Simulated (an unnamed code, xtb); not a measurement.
**Redistribution: 2 C2H3Cl3 → C2H4Cl2 + C2H2Cl4**

Species: C2H3Cl3 `ClCC(Cl)Cl`, singlet; C2H4Cl2 (1,1-dichloroethane) `CC(Cl)Cl`, singlet; C2H2Cl4 `ClC(Cl)C(Cl)Cl`, singlet. The partners trade Cl for H; both sit on C, so the bond types are kept.

Shapes, held fixed at every level: PBE0-D4/def2-TZVP. Flexible molecules stand in one conformer, not always the lowest. Programs: unnamed code, xtb 6.7.1. The zero-point and thermal change to 298 K, harmonic and unscaled (PBE0-D4/def2-TZVP), is -2.4 kJ/mol.

**The experiment to reproduce.** Tabulated heats of formation (Active Thermochemical Tables, CRC Handbook of Chemistry and Physics): C2H3Cl3 -151.3 (CRC); C2H4Cl2 -127.4 (ATcT); C2H2Cl4 -149.2 (CRC) kJ/mol, which give ΔH(298 K) = +26.0 kJ/mol.

```csv
level,kind,ΔH (kJ/mol),computed − measured,core time (all species)
GFN2-xTB,semi-empirical,-8.8,-34.8,–
PBE0-D4/def2-TZVPP,global hybrid,+8.6,-17.4,45 s
r2SCAN0-D4/def2-TZVPP,global hybrid,+9.1,-16.9,71 s
wB97M-V/def2-TZVPP,range-separated hybrid,+7.6,-18.4,2.4 min
MP2/def2-TZVPP,perturbation theory,+5.5,-20.5,–
CCSD/def2-SVP,coupled cluster or CI,+6.5,-19.5,–
CCSD(T)/def2-TZVPP,coupled cluster or CI,+9.1,-16.9,16 min
CCSD(T)/CBS estimate,coupled cluster or CI,+7.2,-18.8,20 min
```

Nearest: r2SCAN0-D4/def2-TZVPP (-16.9); farthest: GFN2-xTB (-34.8). 0 of 8 levels lie within 10 kJ/mol. The heats of C2H3Cl3, C2H2Cl4 come from older tables and can be uncertain by 10 kJ/mol or more. The wrong sign comes from GFN2-xTB. The CCSD(T) estimate misses by more than it usually does, so one of the tabulated heats may be at fault. The CBS estimate extrapolates MP2 from def2-TZVPP and def2-QZVPP and adds CCSD(T) − MP2 in the triple-zeta set, cores frozen. Core time is wall time times threads, on shared x86 and Arm servers, and rough.

Run times on various AMD EPYC, Arm Neoverse and Intel Xeon processors, for example: PBE0-D4/def2-TZVP vibrational analysis in the unnamed code (3 runs, 8 atoms), 1.7 to 2.1 min each on 2 to 4 threads. Each time covers all that its run computed. The hosts were shared, and the unnamed code was a development build.
